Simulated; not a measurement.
# OCS (carbonyl sulfide): levels of theory compared

Wanted: a comparison of 6 runs (UHF/STO-3G, PBE/STO-3G, PBE0/STO-3G, SVWN5/STO-3G, UB3LYP/STO-3G, wB97M-V/STO-3G) of OCS (carbonyl sulfide). 

The results are computed with an electronic-structure code.

50 further runs of the same task are left out: 2 that didn't finish, 48 set aside as unsound or not needed.

**Experimental background.**

Microwave absorption spectroscopy gives ground-state bond lengths of $116 \pm 2$ pm for O–C and $156 \pm 3$ pm for C–S, quoted from earlier work [4]. These margins are unusually wide for microwave work on so small a molecule.

Laser-induced electron diffraction images the molecule within femtoseconds of ionization. For a cold beam of nearly pure ground-state OCS, a fit of scattering theory to the data gives $115 \pm 3$ pm for O–C and $155 \pm 4$ pm for C–S [4]. Both agree with the microwave values within the uncertainties. Freeing the O–S distance in the fit gives 270 pm, which the source takes as a linear molecule without sign of stretching [4].

Infrared spectroscopy of ices gives band positions for OCS in condensed surroundings. The C–O stretch lies at $2049\ \mathrm{cm^{-1}}$ in solid OCS on compact amorphous solid water at 10 K [2], and near $2040\ \mathrm{cm^{-1}}$ for OCS formed in irradiated CO:H$_2$S ice at 6 and 25 K [3]. In irradiated $^{13}$C$^{18}$O:CS$_2$ ice at 7 K, $^{18}$O$^{13}$CS is clearly identified at $1955\ \mathrm{cm^{-1}}$, whereas the $^{18}$OCS feature at $2009\ \mathrm{cm^{-1}}$ overlaps with C$_3$S$_2$ bands [3]. A band at $860\ \mathrm{cm^{-1}}$, seen when OCS and H atoms are codeposited on the water ice at 10 K, is assigned to the C–S stretch [2]. A harmonic calculation on the free molecule should place the C–O stretch higher, because anharmonicity lowers the fundamental by roughly $30\ \mathrm{cm^{-1}}$ and the ice lowers it further.

Infrared measurements in liquid argon give complexation enthalpies, from which energies for the isolated tetrel-bonded complexes are derived with large computed solvation, thermal and zero-point corrections: $-14.1 \pm 0.9$ kJ/mol with trimethylamine and $-13.6 \pm 1.2$ kJ/mol with dimethyl ether [1]. The difference lies within the uncertainties.

The experimental dipole moment, quoted from earlier work, is 0.715 D, described as pointing from O to S [1].

Sources

[1] "A Combined Experimental/Quantum-Chemical Study of Tetrel, Pnictogen, and Chalcogen Bonds of Linear Triatomic Molecules" (2021, doi:10.3390/molecules26226767)
[2] "Successive H-atom addition to solid OCS on compact amorphous solid water" (2021, arXiv:2109.02296)
[3] "Ice origins of OCS and chemistry of CS2-bearing ice mantles" (2024, arXiv:2410.07736)
[4] "Atomic-resolution imaging of carbonyl sulfide by laser-induced electron diffraction" (2019, arXiv:1905.03541)

This is context; the session makes no direct comparison.

## (1) Starting point

The species is OCS (3 atoms), meant as a singlet with charge 0. As SMILES, `O=C=S`. The C2–O1 distance was set to 1.729 Å, away from the relaxed value.

Bond lengths: C2–S3 1.558 Å. A long bond or contact: O1–C2 1.729 Å.

## (2) A single-point energy at UHF/STO-3G (run 1)

run.yaml reads:

```yaml
crystal:
  periodic: [false, false, false]
  atoms:
    - symbol: O
      position_ang: [1.334629, 0.990725, 0.842694]
    - symbol: C
      position_ang: [0.096740, 0.071800, 0.061080]
    - symbol: S
      position_ang: [-1.018720, -0.756210, -0.643230]
basis:
  gaussian: {orbitals: STO-3G}
magnetization: {spin_polarized: true, initial_magnetization: 0}
hamiltonian: {xc: hf}
accuracy: high
```

On the command line:

```bash
$ dft run run.yaml --threads 1 --pin off --max-ram 3480MiB --events-out events.jsonl --progress --plain --runs-dir runs
```

The program printed, cut to the lines that bear on the results:

```text
Warning: RAYON_NUM_THREADS=1 ignored (pool sized by the plan → 1); use --threads N
Functional definition: HF
  name "HF"
[...]
319 factors; integrals over basis functions are off by at most 2.4e-8 eV
[...]
mean field -13721.41743465 eV, -504.2527900126 hartree, gradient 1.3e-8 eV, S^2 1.826793; 16 other end points of the search recorded, 0 dependent functions left out
reference -13721.41743465 eV, -504.2527900126 hartree; 15, 15 occupied and 4, 4 virtual orbitals, 319 factors
Total energy: -13721.41743465 eV, -504.2527900126 hartree
```

Run time: 0.88 s. Hardware: 1 thread of Intel Xeon 6975P-C (Granite Rapids), shared host.

## (3) A single-point energy at PBE/STO-3G (run 2)

molecule.yaml reads:

```yaml
crystal:
  periodic: [false, false, false]
  atoms:
    - symbol: O
      position_ang: [1.334629, 0.990725, 0.842694]
    - symbol: C
      position_ang: [0.096740, 0.071800, 0.061080]
    - symbol: S
      position_ang: [-1.018720, -0.756210, -0.643230]
basis:
  gaussian:
    orbitals: STO-3G
accuracy: high
hamiltonian:
  xc: {name: PBE}
```

On the command line:

```bash
$ dft run molecule.yaml --threads 1 --pin off --max-ram 3480MiB --events-out events.jsonl --progress --plain --runs-dir runs
```

The program printed:

```text
Warning: RAYON_NUM_THREADS=1 ignored (pool sized by the plan → 1); use --threads N
Functional definition: PBE
  name "PBE"
  parameter kappa = 0.804
  parameter beta = 0.06672455060314922
  exchange = pbe_x(kappa = kappa, mu = beta*pi^2/3)
  correlation = pbe_c(beta = beta)
319 factors; integrals over basis functions are off by at most 2.4e-8 eV
mean field evaluation 1: about -13740.2755 eV, gradient 3.5e1 eV
mean field evaluation 2: about -13579.1936 eV, gradient 1.2e2 eV
mean field evaluation 4: about -13733.0353 eV, gradient 5.2e1 eV
mean field evaluation 8: about -13745.9233 eV, gradient 3.0e-3 eV
mean field evaluation 16: about -13745.8382 eV, gradient 3.5e-8 eV
mean field -13745.83820859 eV, -505.1502369019 hartree, gradient 3.5e-8 eV, S^2 0.000000; 0 other end points of the search recorded, 0 dependent functions left out
reference -13745.83820968 eV, -505.1502369421 hartree; 15, 15 occupied and 4, 4 virtual orbitals, 319 factors
Total energy: -13745.83820968 eV, -505.1502369421 hartree
```

Run time: 0.42 s. Hardware: 1 thread of Intel Xeon 6975P-C (Granite Rapids), shared host.

## (4) The energy at PBE0/STO-3G (run 3)

job.yaml reads:

```yaml
crystal:
  periodic: [false, false, false]
  atoms:
    - {symbol: O, position_ang: [1.334629, 0.990725, 0.842694]}
    - {symbol: C, position_ang: [0.096740, 0.071800, 0.061080]}
    - {symbol: S, position_ang: [-1.018720, -0.756210, -0.643230]}
basis:
  gaussian:
    orbitals: STO-3G
hamiltonian:
  xc: pbe0
accuracy: high
```

On the command line:

```bash
$ dft run job.yaml --threads 1 --pin off --max-ram 3480MiB --events-out events.jsonl --progress --plain --runs-dir runs
```

The program printed:

```text
Warning: RAYON_NUM_THREADS=1 ignored (pool sized by the plan → 1); use --threads N
Functional definition: PBE0
  name "PBE0"
  parameter a = 0.25
[... 2 set-up lines as earlier in the session ...]
  exchange = (1 - a)*pbe_x(kappa = kappa, mu = beta*pi^2/3) + a*exact_x
[... 1 set-up line as earlier in the session ...]
319 factors; integrals over basis functions are off by at most 2.4e-8 eV
mean field evaluation 1: about -13740.5005 eV, gradient 3.7e1 eV
mean field evaluation 2: about -13593.1339 eV, gradient 1.3e2 eV
mean field evaluation 4: about -13738.7227 eV, gradient 4.3e1 eV
mean field evaluation 8: about -13746.5728 eV, gradient 5.4e-3 eV
mean field evaluation 16: about -13746.5246 eV, gradient 7.1e-8 eV
mean field -13746.52464948 eV, -505.1754631394 hartree, gradient 7.1e-8 eV, S^2 0.000000; 0 other end points of the search recorded, 0 dependent functions left out
reference -13746.52465030 eV, -505.1754631695 hartree; 15, 15 occupied and 4, 4 virtual orbitals, 319 factors
Total energy: -13746.52465030 eV, -505.1754631695 hartree
```

It took 0.46 s on 1 thread of Intel Xeon 6975P-C (Granite Rapids), shared host.

Runs 4 to 5 aren't shown in full; the table further down has their settings and results.

## (5) The energy at wB97M-V/STO-3G (run 6)

input.yaml reads:

```yaml
crystal:
  periodic: [false, false, false]
  atoms:
    - {symbol: O, position_ang: [1.334629, 0.990725, 0.842694]}
    - {symbol: C, position_ang: [0.096740, 0.071800, 0.061080]}
    - {symbol: S, position_ang: [-1.018720, -0.756210, -0.643230]}
basis:
  gaussian:
    orbitals: STO-3G
magnetization:
  spin_polarized: false
  initial_magnetization: 0
hamiltonian:
  xc: {name: wB97M-V}
accuracy: high
```

On the command line:

```bash
$ dft run input.yaml --threads 1 --pin off --max-ram 3480MiB --events-out events.jsonl --progress --plain --runs-dir runs
```

The program printed, cut to the lines that bear on the results:

```text
Warning: RAYON_NUM_THREADS=1 ignored (pool sized by the plan → 1); use --threads N
Functional definition: wB97M-V
  name "wB97M-V"
[...]
  gx(w, u) = 1 - cx + cx01*u + cx10*w
  gss(w, u) = css00 + css04*u^4 + css10*w + css20*w^2 + css43*w^4*u^3
  gos(w, u) = cos00 + cos10*w + (cos20 + cos21*u)*w^2 + (cos60 + cos61*u)*w^6
[...]
      + integral(e_c_pw_mod_opposite_spin*gos(b97_w_opposite, b97_u_opposite)) + vv10(b, c)
319 factors; integrals over basis functions are off by at most 2.4e-8 eV
125 factors; integrals over basis functions are off by at most 2.0e-9 eV
[...]
mean field -13753.97664753 eV, -505.4493190167 hartree, gradient 6.5e-8 eV, S^2 0.000000; 0 other end points of the search recorded, 0 dependent functions left out
reference -13753.97664893 eV, -505.4493190680 hartree; 15, 15 occupied and 4, 4 virtual orbitals, 319 factors
Total energy: -13753.97664893 eV, -505.4493190680 hartree
```

It took 4.8 s on 1 thread of Intel Xeon 6975P-C (Granite Rapids), shared host; peak memory 0.25 GiB.

## (6) All runs side by side

```csv
run,level,energy (Eh),wall time
1,UHF/STO-3G,-504.252790,0.88 s
2,PBE/STO-3G,-505.150237,0.42 s
3,PBE0/STO-3G,-505.175463,0.46 s
4,SVWN5/STO-3G,-503.150484,0.28 s
5,UB3LYP/STO-3G,-505.417822,0.84 s
6,wB97M-V/STO-3G,-505.449319,4.8 s
```

## (7) Results

| quantity | value |
| --- | --- |
| run 6: total energy | -505.44932 Eh |

**Reading.** Totals of different functionals can't be ranked against each other. In runs 1, 2, 3, 4, 5, 6 the basis is minimal, so the values are rough. Spin contamination of the reference: run 1 ⟨S²⟩ = 1.83. Where it is this large, the reference is a mixture of spin states, and values that rest on it are in doubt. All runs together took 7.7 s, the longest 4.8 s.
